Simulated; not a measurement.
# B2 (singlet): one geometry, many settings at distance B1–B2 = 2.265 Å

Aim: run B2 (singlet) at one geometry under a spread of methods and options, and see what each costs and gives.

Program: an electronic-structure code, Gaussian basis. Level of theory: the settings change from run to run. These are calculated values, not measurements.

29 further runs of the same task are left out: 6 for a known fault of the program, 19 that didn't finish, 4 set aside as unsound or not needed.

### Step 1. What is computed

The geometry derives from a PBE0/def2-TZVP stationary point (not a proven minimum). One bond is set to the value named and the two fragments are kept rigid.

2 atoms, charge 0, spin multiplicity 1.

Atoms are counted from 1 here; the program's logs count them from 0.

No contacts short enough for the rule that draws bonds.

### Step 2. HF/cc-pVDZ

in.yaml reads:

```yaml
crystal:
  periodic: [false, false, false]
  atoms:
    - {symbol: B, position_ang: [0.000000, 0.000000, 0.000000]}
    - {symbol: B, position_ang: [0.000000, 0.000000, 2.265000]}
basis:
  gaussian: {orbitals: cc-pVDZ}
magnetization: {spin_polarized: false}
hamiltonian: {xc: hf}
scf: {lower_state_search: light}
output: {orbitals: {seedname: orbitals}}
```

On the command line:

```console
$ dft run in.yaml --threads 1 --pin off --events-out ev --progress --plain --max-ram 2393MiB
```

The program printed:

```text
Functional definition: HF
  name "HF"
  cite "Fock, Z. Phys. 61, 126 (1930) doi:10.1007/BF01340294"
  parent pbe
  exchange = exact_x
  correlation = 0
266 factors; integrals over basis functions are off by at most 1.7e-3 eV
mean field evaluation 1: about -1334.6842 eV, gradient 6.5e0 eV
mean field evaluation 2: about -1334.6840 eV, gradient 6.5e0 eV
mean field evaluation 4: about -1335.0522 eV, gradient 3.9e-1 eV
mean field evaluation 8: about -1335.0536 eV, gradient 2.5e-5 eV
mean field evaluation 16: about -1335.0364 eV, gradient 6.8e-1 eV
mean field -1335.05357445 eV, -49.0623139294 hartree, gradient 2.5e-5 eV, S^2 0.000000; 0 other end points of the search recorded, 0 dependent functions left out
reference -1335.05357445 eV, -49.0623139294 hartree; 5, 5 occupied and 23, 23 virtual orbitals, 266 factors
Total energy: -1335.05357445 eV, -49.0623139294 hartree
```

It took 0.12 s on 1 thread of AMD EPYC 7B13, shared host.

### Step 3. CCSD on RHF/cc-pVDZ

in.yaml: that of step 2 with these lines changed.

```diff
@@ -8,4 +8,4 @@
 magnetization: {spin_polarized: false}
-hamiltonian: {xc: hf}
-scf: {lower_state_search: light}
-output: {orbitals: {seedname: orbitals}}
+correlation: {method: ccsd, electrons: outside_noble_gas}
+scf: {omitted_lower_state_checks: [cluster_reference]}
+output: {forces: true}
```

Launched as before.

The program printed, cut to the lines that bear on the results:

```text
Functional definition: HF
  name "HF"
  cite "Fock, Z. Phys. 61, 126 (1930) doi:10.1007/BF01340294"
  parent pbe
[...]
266 factors; integrals over basis functions are off by at most 1.7e-3 eV
[...]
mean field -1335.05357445 eV, -49.0623139294 hartree, gradient 2.8e-6 eV, S^2 0.000000; 2 other end points of the search recorded, 0 dependent functions left out; unrestricted orbitals would lower it
2 core orbitals not correlated: weight in the atoms' cores, before any rotation towards them, 1.000 or more for the frozen orbitals, at most 0.000 for the correlated occupied ones
reference -1335.05357445 eV, -49.0623139294 hartree; 3, 3 occupied and 23, 23 virtual orbitals, 266 factors
second order -2.81328161 eV of doubles, -0.00000000 eV of singles
cycle   1  -3.59370166 eV  change   -7.8e-1 eV  update   9.8e-2
[...]
cycle  16  -4.17674136 eV  change    3.5e-7 eV  update   2.5e-7
[...]
Total energy: -1339.23031581 eV, -49.2158063431 hartree
Atom 0 at     0.000000     0.000000     0.000000 Å, force     0.000000    -0.000000     1.079012 eV/Å
Atom 1 at     0.000000     0.000000     2.265000 Å, force     0.000000    -0.000000    -1.079012 eV/Å
Dipole moment:    -0.000000    -0.000000     0.000000 e Å
Checks for a lower state left out: cluster_reference
```

It took 0.27 s on 1 thread of AMD EPYC 7B13, shared host.

From the report: correlation -4.1767 eV; T1 0.020; largest double amplitude 0.12.

### Step 4. HF/cc-pVTZ-DK

in.yaml reads:

```yaml
crystal:
  periodic: [false, false, false]
  atoms:
    - {symbol: B, position_ang: [0.000000, 0.000000, 0.000000]}
    - {symbol: B, position_ang: [0.000000, 0.000000, 2.265000]}
basis:
  gaussian: {orbitals: cc-pVTZ-DK}
magnetization: {spin_polarized: false}
hamiltonian: {xc: hf}
output: {forces: true, orbitals: {seedname: orbitals}}
```

Launched as before.

The program printed, cut to the lines that bear on the results:

```text
Functional definition: HF
  name "HF"
  cite "Fock, Z. Phys. 61, 126 (1930) doi:10.1007/BF01340294"
  parent pbe
[...]
508 factors; their error is unknown
[...]
mean field -1335.56770953 eV, -49.0812080449 hartree, gradient 1.2e-5 eV, S^2 0.000000; 0 other end points of the search recorded, 0 dependent functions left out
[...]
reference -1335.56770953 eV, -49.0812080449 hartree; 5, 5 occupied and 55, 55 virtual orbitals, 508 factors
Total energy: -1335.56770953 eV, -49.0812080449 hartree
Relativity: scalar
Atom 0 at     0.000000     0.000000     0.000000 Å, force    -0.000000    -0.000000     1.754010 eV/Å
Atom 1 at     0.000000     0.000000     2.265000 Å, force     0.000000     0.000000    -1.754010 eV/Å
Dipole moment:    -0.000000    -0.000000     0.000000 e Å
```

Wall time 0.27 s (1 thread of AMD EPYC 7B13, shared host).

### Step 5. CASSCF(2,2)/def2-mTZVP

in.yaml reads:

```yaml
crystal:
  periodic: [false, false, false]
  atoms:
    - {symbol: B, position_ang: [0.000000, 0.000000, 0.000000]}
    - {symbol: B, position_ang: [0.000000, 0.000000, 2.265000]}
basis:
  gaussian: {orbitals: def2-mTZVP}
correlation: {active_space: {window: {electrons: 2, orbitals: 2}}}
accuracy: high
output: {forces: true}
```

Launched as before.

The program printed, cut to the lines that bear on the results:

```text
Functional definition: HF
  name "HF"
  cite "Fock, Z. Phys. 61, 126 (1930) doi:10.1007/BF01340294"
  parent pbe
[...]
689 factors; integrals over basis functions are off by at most 2.9e-9 eV
[...]
mean field -1335.12612522 eV, -49.0649801207 hartree, gradient 1.2e-8 eV, S^2 0.000000; 2 other end points of the search recorded, 0 dependent functions left out
reference -1335.12612522 eV, -49.0649801207 hartree; 5, 5 occupied and 33, 33 virtual orbitals, 689 factors
state -1335.79241556 eV, -49.0894658391 hartree
[...]
Total energy: -1335.79241556 eV, -49.0894658391 hartree
Atom 0 at     0.000000     0.000000     0.000000 Å, force    -0.000000     0.000000     1.016762 eV/Å
Atom 1 at     0.000000     0.000000     2.265000 Å, force     0.000000    -0.000000    -1.016762 eV/Å
Dipole moment:     0.000000    -0.000000    -0.000000 e Å
```

Wall time 0.57 s (1 thread of AMD EPYC 7B13, shared host).

From the report: 4 determinants; active occupations 1.93, 0.07.

### Step 6. CCSDT(Q)/B on RHF/def2-SVP

in.yaml reads:

```yaml
crystal:
  periodic: [false, false, false]
  atoms:
    - {symbol: B, position_ang: [0.000000, 0.000000, 0.000000]}
    - {symbol: B, position_ang: [0.000000, 0.000000, 2.265000]}
basis:
  gaussian: {orbitals: def2-SVP}
magnetization: {spin_polarized: false}
correlation: {method: ccsdt_q_b, electrons: all}
accuracy: high
```

Same command.

The program printed, cut to the lines that bear on the results:

```text
Functional definition: HF
  name "HF"
  cite "Fock, Z. Phys. 61, 126 (1930) doi:10.1007/BF01340294"
  parent pbe
[...]
556 factors; integrals over basis functions are off by at most 2.7e-9 eV
[...]
mean field -1333.51067600 eV, -49.0056134569 hartree, gradient 2.3e-8 eV, S^2 0.000000; 3 other end points of the search recorded, 0 dependent functions left out; unrestricted orbitals would lower it
determinant -1333.51067600 eV, -49.0056134569 hartree, with singles and doubles -1337.72433398 eV, -49.1604625316 hartree
determinant -1331.77884848 eV, -48.9419699695 hartree, with singles and doubles -1336.90417770 eV, -49.1303223441 hartree
reference -1333.51067600 eV, -49.0056134569 hartree; 5, 5 occupied and 23, 23 virtual orbitals, 556 factors
second order -2.82338834 eV of doubles, -0.00000000 eV of singles
cycle   1  -3.55968090 eV  change   -7.4e-1 eV  update   1.0e-1
[...]
cycle  36  -4.30570233 eV  change  -6.2e-10 eV  update   1.0e-9
perturbative correction -0.00992256 eV, -0.0003646474 hartree
Total energy: -1337.82630089 eV, -49.1642097465 hartree
```

Wall time 2.9 s (1 thread of AMD EPYC 7B13, shared host).

From the report: correlation -4.3156 eV; T1 0.017; largest double amplitude 0.14.

### Step 7. CCSDT(Q)/B on UHF/cc-pVDZ

in.yaml reads:

```yaml
crystal:
  periodic: [false, false, false]
  atoms:
    - {symbol: B, position_ang: [0.000000, 0.000000, 0.000000]}
    - {symbol: B, position_ang: [0.000000, 0.000000, 2.265000]}
basis:
  gaussian: {orbitals: cc-pVDZ}
magnetization: {spin_polarized: true, initial_magnetization: 0}
correlation: {method: ccsdt_q_b, electrons: valence}
output: {forces: true}
```

The command is unchanged.

The program printed, cut to the lines that bear on the results:

```text
Functional definition: HF
  name "HF"
  cite "Fock, Z. Phys. 61, 126 (1930) doi:10.1007/BF01340294"
  parent pbe
[...]
489 factors; integrals over basis functions are off by at most 2.1e-7 eV
[...]
mean field -1335.87352076 eV, -49.0924464003 hartree, gradient 1.9e-6 eV, S^2 1.205033; 28 other end points of the search recorded, 0 dependent functions left out
determinant -1335.87352076 eV, -49.0924464003 hartree, with singles and doubles -1339.31648364 eV, -49.2189729526 hartree
determinant -1335.48647950 eV, -49.0782228964 hartree, with singles and doubles -1339.19941021 eV, -49.2146705831 hartree
determinant -1335.44991264 eV, -49.0768790890 hartree, with singles and doubles -1339.21654939 eV, -49.2153004366 hartree
determinant -1335.24186392 eV, -49.0692334398 hartree, with singles and doubles -1339.15828886 eV, -49.2131594014 hartree
[...]
2 core orbitals not correlated: weight in the atoms' cores, before any rotation towards them, 1.000 or more for the frozen orbitals, at most 0.000 for the correlated occupied ones
reference -1335.87352076 eV, -49.0924464003 hartree; 3, 3 occupied and 23, 23 virtual orbitals, 489 factors
second order -2.17487001 eV of doubles, -0.00000000 eV of singles
cycle   1  -2.81190514 eV  change   -6.4e-1 eV  update   9.6e-2
[...]
cycle  49  -3.70801621 eV  change    3.4e-7 eV  update   2.3e-7
perturbative correction -0.03359246 eV, -0.0012345002 hartree
WARN: the results are in doubt because among natural orbitals full CI differs from the method by +0.213 eV
[...]
Total energy: -1339.61512944 eV, -49.2299479830 hartree
Atom 0 at     0.000000     0.000000     0.000000 Å, force    -0.000000    -0.000000     1.826759 eV/Å
Atom 1 at     0.000000     0.000000     2.265000 Å, force    -0.000000     0.000000    -1.826759 eV/Å
Dipole moment:    -0.000000    -0.000000    -0.000000 e Å
In doubt: among natural orbitals full CI differs from the method by +0.213 eV
```

Wall time 27 s (1 thread of AMD EPYC 7B13, shared host); peak memory 0.3 GiB.

From the report: ⟨S²⟩ of the determinant 1.205 (pure singlet: 0.00); correlation -3.7416 eV; T1 0.061; largest double amplitude 0.30. The determinant is far from a pure spin state, so its energy mixes those of several spin states (harmless only where they are near-degenerate, as at dissociation). The program marks this result as in doubt; its last lines say why.

### Step 8. All runs side by side

Where basis and cores are those of an earlier FCI/cc-pVDZ run (-1339.4092 eV), and the state is the same kind, the miss against it is given. † marks a result that the program doubts.

| level | correlated | functions | energy (eV) | from FCI (meV) | time |
| --- | --- | --- | --- | --- | --- |
| HF/cc-pVDZ |  | 28 | -1335.0536 | 4355.7 | 0.12 s |
| CCSD on RHF/cc-pVDZ | outside noble gas | 28 | -1339.2303 | 178.9 | 0.27 s |
| HF/cc-pVTZ-DK |  | 60 | -1335.5677 |  | 0.27 s |
| CASSCF(2,2)/def2-mTZVP |  | 38 | -1335.7924 |  | 0.57 s |
| CCSDT(Q)/B on RHF/def2-SVP | all | 28 | -1337.8263 |  | 2.9 s |
| CCSDT(Q)/B on UHF/cc-pVDZ † | valence | 28 | -1339.6151 | -205.9 | 27 s |

### Step 9. Outcome

| quantity | value |
| --- | --- |
| runs | 6 |
| quickest | HF/cc-pVDZ, 0.12 s |
| slowest | CCSDT(Q)/B on UHF/cc-pVDZ †, 27 s |

**Reading.** Total energies in different bases, with other cores or another treatment of relativity can't be set against each other. CCSDT(Q)/B on UHF/cc-pVDZ † took 221 times as long as HF/cc-pVDZ; the jobs differ in more than the method. Among the correlated runs with a miss given, it spans -206 to +179 meV. Hartree-Fock, CASSCF and CASCI lack dynamic correlation by design.
